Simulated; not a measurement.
# CH3Al (quintet): from Hartree-Fock to the top rungs, cc-pVDZ, part 2 of 2

Gaussian basis; cc-pVDZ, core rule «outside noble gas», up to 6 orbitals frozen. Earlier steps stand in the parts before.

### Step 7. CCSDT(Q) on ROHF

in.yaml reads:

```yaml
crystal:
  periodic: [false, false, false]
  atoms:
    - {symbol: Al, position_ang: [0.000000, 0.000000, 0.574312]}
    - {symbol: C, position_ang: [0.000000, 0.000000, -1.315163]}
    - {symbol: H, position_ang: [0.000000, 1.382040, 1.347560]}
    - {symbol: H, position_ang: [0.000000, -1.382040, 1.347560]}
    - {symbol: H, position_ang: [0.000000, 0.000000, -2.397288]}
basis:
  gaussian: {orbitals: cc-pVDZ}
magnetization: {spin_polarized: false, initial_magnetization: 4}
correlation: {method: ccsdt_q, electrons: outside_noble_gas}
```

Command:

```sh
> dft run in.yaml --threads 1 --pin off --events-out ev --progress --plain --max-ram 2393MiB
```

The program printed, shortened:

```text
Functional definition: HF
  name "HF"
  cite "Fock, Z. Phys. 61, 126 (1930) doi:10.1007/BF01340294"
  parent pbe
[...]
865 factors; integrals over basis functions are off by at most 1.8e-7 eV
[...]
mean field -7652.18843904 eV, -281.2127382951 hartree, gradient 2.8e-6 eV, S^2 6.000000; 13 other end points of the search recorded, 0 dependent functions left out
[...]
determinant -7652.18843904 eV, -281.2127382951 hartree, with singles and doubles -7657.26328813 eV, -281.3992355594 hartree
determinant -7651.84116361 eV, -281.1999761586 hartree, with singles and doubles -7657.36658774 eV, -281.4030317500 hartree
determinant -7651.30835093 eV, -281.1803956537 hartree, with singles and doubles -7656.64949690 eV, -281.3766791477 hartree
determinant -7651.23142709 eV, -281.1775687546 hartree, with singles and doubles -7656.80124521 eV, -281.3822557951 hartree
[...]
determinant -7649.62753714 eV, -281.1186268862 hartree, with singles and doubles -7654.82760308 eV, -281.3097257848 hartree
determinant -7652.18843904 eV, -281.2127382951 hartree, with singles and doubles -7657.32396328 eV, -281.4014653299 hartree
determinant -7651.84116361 eV, -281.1999761586 hartree, with singles and doubles -7657.36742426 eV, -281.4030624914 hartree
6 core orbitals not correlated: weight in the atoms' cores, before any rotation towards them, 1.000 or more for the frozen orbitals, at most 0.000 for the correlated occupied ones
reference -7651.84116361 eV, -281.1999761586 hartree; 7, 3 occupied and 34, 38 virtual orbitals, 865 factors
second order -4.26961807 eV of doubles, -0.22286560 eV of singles
cycle   1  -5.09584672 eV  change   -9.0e-1 eV  update   8.2e-2
[...]
cycle  20  -5.70581243 eV  change    2.2e-8 eV  update   1.6e-7
perturbative correction -0.00821268 eV, -0.0003018105 hartree
WARN: these amplitudes may be one of several solutions (largest doubles amplitude 0.13, level shift 2.06 eV)
Total energy: -7657.55518873 eV, -281.4099627084 hartree
```

Run time: 74 s. Hardware: 1 thread of Intel Xeon Platinum 8259CL at 2.50GHz, shared host; peak memory 0.72 GiB.

From the report: correlation -5.7140 eV; T1 0.024; largest double amplitude 0.13. The report flags that the cluster equations may have other roots.

### Step 8. CCSDT(Q) on UHF

Edit in.yaml of step 7 so:

```diff
@@ -10,3 +10,3 @@
   gaussian: {orbitals: cc-pVDZ}
-magnetization: {spin_polarized: false, initial_magnetization: 4}
+magnetization: {spin_polarized: true, initial_magnetization: 4}
 correlation: {method: ccsdt_q, electrons: outside_noble_gas}
```

Same command.

The program printed, shortened:

```text
Functional definition: HF
  name "HF"
  cite "Fock, Z. Phys. 61, 126 (1930) doi:10.1007/BF01340294"
  parent pbe
[...]
865 factors; integrals over basis functions are off by at most 1.8e-7 eV
[...]
mean field -7652.43060515 eV, -281.2216377356 hartree, gradient 3.0e-6 eV, S^2 6.029503; 15 other end points of the search recorded, 0 dependent functions left out
determinant -7652.43060515 eV, -281.2216377356 hartree, with singles and doubles -7657.25609560 eV, -281.3989712385 hartree
determinant -7652.28322376 eV, -281.2162215695 hartree, with singles and doubles -7657.37898516 eV, -281.4034873469 hartree
determinant -7651.51237344 eV, -281.1878933426 hartree, with singles and doubles -7656.66441052 eV, -281.3772272132 hartree
determinant -7650.62917326 eV, -281.1554363347 hartree, with singles and doubles -7655.64863273 eV, -281.3398980678 hartree
[...]
determinant -7649.75849648 eV, -281.1234395530 hartree, with singles and doubles -7654.82700189 eV, -281.3097036914 hartree
determinant -7652.43060515 eV, -281.2216377356 hartree, with singles and doubles -7657.32204081 eV, -281.4013946803 hartree
determinant -7652.28322376 eV, -281.2162215695 hartree, with singles and doubles -7657.37936753 eV, -281.4035013986 hartree
6 core orbitals not correlated: weight in the atoms' cores, before any rotation towards them, 1.000 or more for the frozen orbitals, at most 0.000 for the correlated occupied ones
reference -7652.28322376 eV, -281.2162215695 hartree; 7, 3 occupied and 34, 38 virtual orbitals, 865 factors
second order -3.99109268 eV of doubles, -0.00000000 eV of singles
cycle   1  -4.70118697 eV  change   -7.2e-1 eV  update   8.1e-2
[...]
cycle  17  -5.26524043 eV  change    1.2e-6 eV  update   9.7e-7
perturbative correction -0.00802471 eV, -0.0002949028 hartree
WARN: these amplitudes may be one of several solutions (largest doubles amplitude 0.13, level shift 0.06 eV)
Total energy: -7657.55648891 eV, -281.4100104893 hartree
```

It took 35 s on 1 thread of Intel Xeon Platinum 8259CL at 2.50GHz, shared host; peak memory 0.4 GiB.

From the report: ⟨S²⟩ of the determinant 6.067 (pure quintet: 6.00); correlation -5.2733 eV; T1 0.022; largest double amplitude 0.13. The report flags that the cluster equations may have other roots.

### Step 9. CASSCF and MRCISD+Q, 10 electrons in 11 orbitals

Edit in.yaml of step 8 so:

```diff
@@ -10,3 +10,3 @@
   gaussian: {orbitals: cc-pVDZ}
-magnetization: {spin_polarized: true, initial_magnetization: 4}
-correlation: {method: ccsdt_q, electrons: outside_noble_gas}
+magnetization: {spin_polarized: false, initial_magnetization: 4}
+correlation: {method: fic_mrcisd_q, electrons: outside_noble_gas, active_space: {window: {electrons: 10, orbitals: 11}, shells: [{species: Al, l: s, shell: 3}, {species: Al, l: p, shell: 3}, {species: C, l: s, shell: 2}, {species: C, l: p, shell: 2}, {species: H, l: s, shell: 1}]}}
```

The command is unchanged.

The program printed, shortened:

```text
Functional definition: HF
  name "HF"
  cite "Fock, Z. Phys. 61, 126 (1930) doi:10.1007/BF01340294"
  parent pbe
[...]
865 factors; integrals over basis functions are off by at most 1.8e-7 eV
[...]
mean field -7652.18843904 eV, -281.2127382951 hartree, gradient 2.8e-6 eV, S^2 6.000000; 9 other end points of the search recorded, 0 dependent functions left out
reference -7652.18843904 eV, -281.2127382951 hartree; 13, 9 occupied and 34, 38 virtual orbitals, 865 factors
state -7654.17086625 eV, -281.2855911512 hartree
contracted CI cycle   1: correlation 0.00000000 eV, 0.0000000000 hartree, residual 1.39e1 eV
contracted CI cycle   2: correlation -3.02992055 eV, -0.1113475264 hartree, residual 2.69e0 eV
contracted CI cycle   3: correlation -3.14210135 eV, -0.1154700948 hartree, residual 5.61e-1 eV
contracted CI cycle   4: correlation -3.14732690 eV, -0.1156621304 hartree, residual 1.35e-1 eV
contracted CI cycle   5: correlation -3.14762014 eV, -0.1156729068 hartree, residual 3.31e-2 eV
contracted CI cycle   6: correlation -3.14763771 eV, -0.1156735522 hartree, residual 8.06e-3 eV
contracted CI cycle   7: correlation -3.14763873 eV, -0.1156735899 hartree, residual 1.96e-3 eV
contracted CI cycle   8: correlation -3.14763880 eV, -0.1156735922 hartree, residual 4.76e-4 eV
state -7654.17086625 eV, -281.2855911512 hartree; corrected -7657.52509807 eV, -281.4088568973 hartree
Total energy: -7657.52509807 eV, -281.4088568973 hartree
Checks for a lower state left out: starts, orbital_swaps
```

It took 23 s on 1 thread of Intel Xeon Platinum 8259CL at 2.50GHz, shared host; peak memory 0.95 GiB.

From the report: 13,566 determinants; active occupations 1.97, 1.97, 1.92, 1.01, 1.00, 1.00, 0.99, 0.07, 0.03, 0.02, 0.01.

### Step 10. CASSCF and NEVPT2, 10 electrons in 11 orbitals

in.yaml reads:

```yaml
crystal:
  periodic: [false, false, false]
  atoms:
    - {symbol: Al, position_ang: [0.000000, 0.000000, 0.574312]}
    - {symbol: C, position_ang: [0.000000, 0.000000, -1.315163]}
    - {symbol: H, position_ang: [0.000000, 1.382040, 1.347560]}
    - {symbol: H, position_ang: [0.000000, -1.382040, 1.347560]}
    - {symbol: H, position_ang: [0.000000, 0.000000, -2.397288]}
basis:
  gaussian: {orbitals: cc-pVDZ}
magnetization: {spin_polarized: false, initial_magnetization: 4}
correlation: {method: sc_nevpt2, electrons: outside_noble_gas, active_space: {window: {electrons: 10, orbitals: 11}, shells: [{species: Al, l: s, shell: 3}, {species: Al, l: p, shell: 3}, {species: C, l: s, shell: 2}, {species: C, l: p, shell: 2}, {species: H, l: s, shell: 1}]}}
```

The command is unchanged.

The program printed, shortened:

```text
Functional definition: HF
  name "HF"
  cite "Fock, Z. Phys. 61, 126 (1930) doi:10.1007/BF01340294"
  parent pbe
[...]
865 factors; integrals over basis functions are off by at most 1.8e-7 eV
[...]
mean field -7652.18843904 eV, -281.2127382951 hartree, gradient 2.8e-6 eV, S^2 6.000000; 9 other end points of the search recorded, 0 dependent functions left out
reference -7652.18843904 eV, -281.2127382951 hartree; 13, 9 occupied and 34, 38 virtual orbitals, 865 factors
state -7654.17086625 eV, -281.2855911512 hartree
state -7654.17086625 eV, -281.2855911512 hartree; corrected -7656.70582667 eV, -281.3787492284 hartree
Total energy: -7656.70582667 eV, -281.3787492284 hartree
Checks for a lower state left out: starts, orbital_swaps
```

It took 15 s on 1 thread of Intel Xeon Platinum 8259CL at 2.50GHz, shared host.

From the report: 13,566 determinants; active occupations 1.97, 1.97, 1.92, 1.01, 1.00, 1.00, 0.99, 0.07, 0.03, 0.02, 0.01.

### Step 11. How many determinants matter

Natural occupations of the CASSCF valence state about the gap (report; correlated orbitals 1 to 10): 1.974, 1.972, 1.924, 1.009, 1.005, 0.996, 0.990, 0.074, 0.028, 0.019. The count of effectively unpaired electrons, Σ n²(2 − n)², is 4.05; a single determinant of this spin has 4.

### Step 12. All levels against the top one

No level here is safe as a reference; RCCSDT(Q) serves as a yardstick only. Rows without a time are mean-field rows or come out of runs for another level: lower rungs of the coupled-cluster runs, CASSCF and MRCISD of the multireference runs, or the Hartree-Fock search. The times of RCCSD(T), UCCSD(T) include forces.

Differences are taken before rounding.

| method | energy from the lowest ROHF (meV) | from RCCSDT(Q) (meV) | time |
| --- | --- | --- | --- |
| RMP2 | -4145.2 | +1221.7 |  |
| UMP2 | -4085.9 | +1281.0 |  |
| CISD | -4757.0 | +609.9 | 9 s |
| RCCSD | -5179.0 | +187.9 |  |
| UCCSD | -5190.9 | +175.9 |  |
| RCCSD(T) | -5322.3 | +44.6 | 12 s |
| UCCSD(T) | -5324.8 | +42.0 | 10 s |
| BCCD(T) | -5322.3 | +44.6 | 10 s |
| RCCSDT | -5358.6 | +8.2 |  |
| UCCSDT | -5360.1 | +6.7 |  |
| RCCSDT(Q) | -5366.9 | 0 | 74 s |
| UCCSDT(Q) | -5368.2 | -1.3 | 35 s |
| CASSCF valence | -1982.5 | +3384.3 |  |
| NEVPT2 valence | -4517.5 | +849.4 | 15 s |
| MRCISD valence | -5130.2 | +236.7 |  |
| MRCISD+Q valence | -5336.8 | +30.1 | 23 s |

Among the levels timed on like hardware and quicker than the yardstick, those that no quicker one beats, quickest first: CISD (9 s, +609.9 meV); UCCSD(T) (10 s, +42.0 meV); MRCISD+Q valence (23 s, +30.1 meV); UCCSDT(Q) (35 s, -1.3 meV).

Left out of the table: ROHF, UHF (another determinant or state than the rows shown).

The program flags RCCSD(T), UCCSD(T), BCCD(T), RCCSDT(Q), UCCSDT(Q) as in doubt (see the logs), so the zero of the table is itself unsure.

### Step 13. What came out

This closing draws on all 2 parts.

```
                       quantity        value
  RCCSDT(Q) from the ROHF energy   -5.3669 eV
            RMP2 from RCCSDT(Q)  +1221.7 meV
            UMP2 from RCCSDT(Q)  +1281.0 meV
           RCCSD from RCCSDT(Q)   +187.9 meV
        RCCSD(T) from RCCSDT(Q)    +44.6 meV
        UCCSD(T) from RCCSDT(Q)    +42.0 meV
       UCCSDT(Q) from RCCSDT(Q)     -1.3 meV
  NEVPT2 valence from RCCSDT(Q)   +849.4 meV
MRCISD+Q valence from RCCSDT(Q)    +30.1 meV
                  T1 diagnostic        0.024
 effectively unpaired electrons         4.05
```

What this shows: RCCSD(T) lands +44.6 meV from the yardstick (0.8 % of the correlation energy). One determinant dominates. Coupled cluster took another determinant than the lowest Hartree-Fock one. Warnings: coupled cluster took another determinant than the lowest.

With open shells the CI space here admits some higher excitations, so it is larger than plain CISD.
